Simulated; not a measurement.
# Computed properties of Ru

Ru:
Space group P6₃/mmc (No. 194); a = b = 2.704 Å, c = 4.264 Å, α = β = 90.00°, γ = 120.00°

```json
[
 {"atom": "Ru", "site": "2d", "symmetry": "-6m2", "x": "0.6667", "y": "0.3333", "z": "0.2500"}
]
```

Space group P6_3/mmc (No. 194), hcp (Mg type); conventional cell a = b = 2.704 Å, c = 4.264 Å, α = β = 90.00°, γ = 120.00°.

Method: DFT-r²SCAN with PAW potentials. Structure relaxed to zero pressure with the same functional. Other levels are named where they apply.

Cell and energy:

| Property | Value |
|---|---|
| Volume per atom | 13.50 Å³ |
| Density | 12.44 g/cm³ |

Electronic structure:

| Quantity | Value |
|---|---|
| Electronic character | metallic (no gap) |
| Density of states at the Fermi level | 0.78 states/eV per atom (mean over ±0.08 eV) |
| Gap with spin–orbit coupling | none (metallic) |

Mechanics:

| Item | Value |
|---|---|
| Bulk modulus (Birch–Murnaghan fit) | 337 GPa |
| Pressure derivative B′ | 4.8 |

Phonons:

| Item | Value |
|---|---|
| Highest zone-centre frequency | 256 cm^-1 |
| Zone-centre stability | no imaginary mode at Γ |

Measured values beside these (the calculation is for a static lattice, so differences also hold thermal and zero-point effects unless the basis says static lattice):

| quantity | measured | r²SCAN | basis and source |
|---|---|---|---|
| V (Å³/atom) | 13.45 | 13.50 | static lattice; 0 K; as given in K. Lejaeghere, V. Van Speybroeck, G. Van Oost et al., Critical reviews in solid state and materials sciences (2013), arXiv:1204.2733 |
| B₀ (GPa) | 318 | 337 | static lattice; 0 K; zero-point energy and finite temperature contributions removed; as given in Vázquez-Parga, Fernández-Martínez, Viñes, J. Chem. Theory Comput. (2023), doi:10.1021/acs.jctc.3c00612 |

The r²SCAN relaxation kept the symmetry of its start. The run is not spin-polarised. As this level gives no gap, phonon frequencies hold no LO–TO term and depend on the k-mesh and smearing (Fermi–Dirac, 0.1 eV here). Axis ratios of metals converge slowly with the k-mesh, so a and c are less sure than the volume. Scalar-relativistic: spin–orbit coupling is off unless named, which matters more the heavier the elements.

Potentials: the later of the program's two PAW sets.
